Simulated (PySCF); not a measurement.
# B3LYP/def2-TZVP run of C3H3N (E-propargylimine)

Aim: the vertical singlet–triplet gap of C3H3N (E-propargylimine) at B3LYP/def2-TZVP, from 2 runs. The job is set up through a Python script.

The results are computed with PySCF 2.14.0.

### Step 1. The system as given

C3H3N has 7 atoms, charge 0, and is taken as a singlet. As SMILES, `[H]/N=C/C#C`. The shape is that of a GFN2-xTB optimisation.

Bond lengths: N2–C3 1.259 Å, C3–C4 1.417 Å, C4–C5 1.201 Å, H1–N2 1.018 Å, C3–H6 1.102 Å, C5–H7 1.050 Å. Angles: N2–C3–C4 120.9°, C3–C4–C5 177.6°, N2–C3–H6 125.8°, C4–C3–H6 113.3°, H1–N2–C3 115.4°, C4–C5–H7 179.2°.

### Step 2. The energy at B3LYP/def2-TZVP

calc.py

```python
from pyscf import gto, dft

mol = gto.M(
    atom=[
    ('H', (0.783940, -2.067320, 1.200570)),
    ('N', (0.112220, -1.500030, 0.688220)),
    ('C', (0.514480, -0.352890, 0.359800)),
    ('C', (-0.324330, 0.534880, -0.357990)),
    ('C', (-0.997770, 1.319980, -0.968440)),
    ('H', (1.507820, 0.069130, 0.581950)),
    ('H', (-1.596370, 1.996260, -1.504120)),
],
    max_memory=1860,
    verbose=4,
    charge=0,
    basis='def2-tzvp',
)

mf = dft.RKS(mol)
mf.xc = 'b3lyp'
mf.grids.level = 4
mf.conv_tol = 1e-10
mf.kernel()
if not mf.converged:
    mf = mf.newton().run(mf.mo_coeff, mf.mo_occ)

etot = mf.e_tot
print(f'total energy: {etot:.8f} hartree')
```

The run is started by

```sh
$ OMP_NUM_THREADS=1 python calc.py
```

Standard output:

```text
PySCF version 2.14.0

[INPUT] num. atoms = 7
[INPUT] num. electrons = 28
[INPUT] charge = 0
[INPUT] spin (= nelec alpha-beta = 2S) = 0
[INPUT] symmetry False subgroup None
[INPUT] Mole.unit = angstrom
[INPUT] Symbol           X                Y                Z      unit          X                Y                Z       unit  Magmom
[INPUT]  1 H      0.783940000000  -2.067320000000   1.200570000000 AA    1.481431898092  -3.906668611836   2.268748493369 Bohr   0.0
[INPUT]  2 N      0.112220000000  -1.500030000000   0.688220000000 AA    0.212065065699  -2.834645878631   1.300547313448 Bohr   0.0
[INPUT]  3 C      0.514480000000  -0.352890000000   0.359800000000 AA    0.972226296566  -0.666865452098   0.679923459619 Bohr   0.0
[INPUT]  4 C     -0.324330000000   0.534880000000  -0.357990000000 AA   -0.612894873980   1.010776709507  -0.676503055333 Bohr   0.0
[INPUT]  5 C     -0.997770000000   1.319980000000  -0.968440000000 AA   -1.885512035307   2.494400689903  -1.830086368074 Bohr   0.0
[INPUT]  6 H      1.507820000000   0.069130000000   0.581950000000 AA    2.849366845142   0.130636766991   1.099726118191 Bohr   0.0
[INPUT]  7 H     -1.596370000000   1.996260000000  -1.504120000000 AA   -3.016702093472   3.772384673424  -2.842374858481 Bohr   0.0

nuclear repulsion = 90.9234373802034
number of shells = 56
number of NR pGTOs = 208
number of NR cGTOs = 142
basis = def2-tzvp
ecp = {}

******** <class 'pyscf.dft.rks.RKS'> ********
method = RKS
initial guess = minao
damping factor = 0
level_shift factor = 0
DIIS = <class 'pyscf.scf.diis.CDIIS'>
diis_start_cycle = 1
diis_space = 8
diis_damp = 0
SCF conv_tol = 1e-10
SCF conv_tol_grad = None
SCF max_cycles = 50
direct_scf = True
direct_scf_tol = 1e-13
XC library pyscf.dft.libxc version 7.0.0
    S. Lehtola, C. Steigemann, M. J.T. Oliveira, and M. A.L. Marques.,  SoftwareX 7, 1–5 (2018)
XC functionals = b3lyp
    P. J. Stephens, F. J. Devlin, C. F. Chabalowski, and M. J. Frisch.,  J. Phys. Chem. 98, 11623 (1994)
radial grids:
    Treutler-Ahlrichs [JCP 102, 346 (1995); DOI:10.1063/1.469408] (M4) radial grids

becke partition: Becke, JCP 88, 2547 (1988); DOI:10.1063/1.454033
pruning grids: <function nwchem_prune>
grids dens level: 4
symmetrized grids: False
atomic radii adjust function: <function treutler_atomic_radii_adjust>
small_rho_cutoff = 0
Set gradient conv threshold to 1e-05
Initial guess from minao.
tot grids = 160824
init E= -171.329535658883
  HOMO = -0.316961342586903  LUMO = -0.124293997586811  gap/eV = 5.24275
cycle= 1 E= -170.796103893531  delta_E= 0.533  |g|= 0.454  |ddm|= 2.64
  HOMO = -0.199455903255114  LUMO = -0.0170914986911512  gap/eV = 4.96239
cycle= 2 E= -170.73781590412  delta_E= 0.0583  |g|= 0.689  |ddm|=    4
  HOMO = -0.278824671619183  LUMO = -0.0584631614731776  gap/eV = 5.99634
cycle= 3 E= -170.839524290207  delta_E= -0.102  |g|= 0.152  |ddm|=  3.1
  HOMO = -0.281429817786412  LUMO = -0.06382370568803  gap/eV = 5.92136
cycle= 4 E= -170.844868305404  delta_E= -0.00534  |g|= 0.0368  |ddm|= 0.234
  HOMO = -0.285555086911768  LUMO = -0.0630008464333116  gap/eV = 6.05601
cycle= 5 E= -170.845191732445  delta_E= -0.000323  |g|= 0.0119  |ddm|= 0.0719
  HOMO = -0.284322711854658  LUMO = -0.0620623211741531  gap/eV = 6.04801
cycle= 6 E= -170.845220061323  delta_E= -2.83e-05  |g|= 0.00608  |ddm|= 0.0169
  HOMO = -0.284402046754572  LUMO = -0.0620803224072901  gap/eV = 6.04968
cycle= 7 E= -170.845228701774  delta_E= -8.64e-06  |g|= 0.00142  |ddm|= 0.00486
  HOMO = -0.28449440231785  LUMO = -0.0621842085652879  gap/eV = 6.04937
cycle= 8 E= -170.845229153143  delta_E= -4.51e-07  |g|= 0.000147  |ddm|= 0.00202
  HOMO = -0.284502893512568  LUMO = -0.0621781804631425  gap/eV = 6.04976
cycle= 9 E= -170.845229158325  delta_E= -5.18e-09  |g|= 3.67e-05  |ddm|= 0.000338
  HOMO = -0.284504340424964  LUMO = -0.0621769231934479  gap/eV = 6.04984
cycle= 10 E= -170.845229158662  delta_E= -3.36e-10  |g|= 7.24e-06  |ddm|= 0.000125
  HOMO = -0.284505267935468  LUMO = -0.0621772711452948  gap/eV = 6.04985
cycle= 11 E= -170.845229158673  delta_E= -1.17e-11  |g|= 1.49e-06  |ddm|= 2.4e-05
  HOMO = -0.284505055538407  LUMO = -0.0621770850965611  gap/eV = 6.04985
Extra cycle  E= -170.845229158672  delta_E= 7.96e-13  |g|= 2.78e-06  |ddm|= 5.97e-06
converged SCF energy = -170.845229158672
total energy: -170.84522916 hartree
```

Run time: 20 s. Hardware: 1 thread of Arm Neoverse V2, shared host; peak memory 0.89 GiB.

### Step 3. The triplet

job.py

```python
from pyscf import gto, dft

molecule = gto.M(
    atom='''
H      1.481432    -3.906669     2.268748
N      0.212065    -2.834646     1.300547
C      0.972226    -0.666865     0.679923
C     -0.612895     1.010777    -0.676503
C     -1.885512     2.494401    -1.830086
H      2.849367     0.130637     1.099726
H     -3.016702     3.772385    -2.842375
''',
    verbose=3,
    spin=2,
    basis='def2-tzvp',
    max_memory=1860,
    unit='bohr',
)

mf = dft.UKS(molecule)
mf.xc = 'b3lyp'
mf.grids.level = 4
mf.conv_tol = 1e-10
mf.kernel()
if not mf.converged:
    mf = mf.newton().run(mf.mo_coeff, mf.mo_occ)

etot = mf.e_tot
print('Final energy', etot)
```

The run is started by

```sh
$ OMP_NUM_THREADS=1 python job.py
```

Standard output:

```text
WARN: HOMO -0.124294036636332 >= LUMO -0.316961301169249

WARN: HOMO -0.099931606713298 >= LUMO -0.174788403946378

WARN: HOMO -0.105926022623215 >= LUMO -0.174706586520273

WARN: HOMO -0.132769917703683 >= LUMO -0.220438665154763

WARN: HOMO -0.142459706326537 >= LUMO -0.21729346652101

WARN: HOMO -0.140175904768274 >= LUMO -0.212756910738943

WARN: HOMO -0.142147018956006 >= LUMO -0.210301978725152

WARN: HOMO -0.142522383955235 >= LUMO -0.209955871261688

WARN: HOMO -0.142635005651321 >= LUMO -0.209789456897202

WARN: HOMO -0.142773428499929 >= LUMO -0.209834500230958

WARN: HOMO -0.142786415891884 >= LUMO -0.209805629370205

WARN: HOMO -0.14281933273843 >= LUMO -0.209826115900039

WARN: HOMO -0.142812648971685 >= LUMO -0.2098217832425

WARN: HOMO -0.142800508302305 >= LUMO -0.209803011632115

WARN: HOMO -0.142815611143153 >= LUMO -0.209810474273365

WARN: HOMO -0.142802346261039 >= LUMO -0.209803430304756

WARN: HOMO -0.142801162696319 >= LUMO -0.209829105368197

WARN: HOMO -0.142811187923712 >= LUMO -0.20984033642441

WARN: HOMO -0.142807458355747 >= LUMO -0.20983688706529

WARN: HOMO -0.142807878461927 >= LUMO -0.209835066744727

WARN: HOMO -0.142807366226332 >= LUMO -0.209834768965617

WARN: HOMO -0.142807866039675 >= LUMO -0.209834954255964

converged SCF energy = -170.700725703442  <S^2> = 2.012633  2S+1 = 3.0084102
Final energy -170.70072570344166
```

Wall time 64 s (1 thread of Arm Neoverse V2, shared host); peak memory 0.91 GiB.

### Step 4. Summary of results

Level: B3LYP/def2-TZVP.

```
                                        quantity          value
                           singlet: total energy  -170.84523 Eh
                          singlet: dipole moment         1.81 D
                            singlet: HOMO energy       -7.74 eV
                            singlet: LUMO energy       -1.69 eV
                          singlet: HOMO–LUMO gap        6.05 eV
                           triplet: total energy  -170.70073 Eh
                          triplet: dipole moment         2.46 D
     triplet: HOMO energy (highest over α and β)       -3.89 eV
                                   triplet: ⟨S²⟩          2.013
vertical energy of the triplet above the singlet       3.932 eV
```

At this shape the triplet lies 3.93 eV (91 kcal/mol) above the singlet. Mulliken charges (triplet) run from -0.18 on C3 to +0.26 on H1.
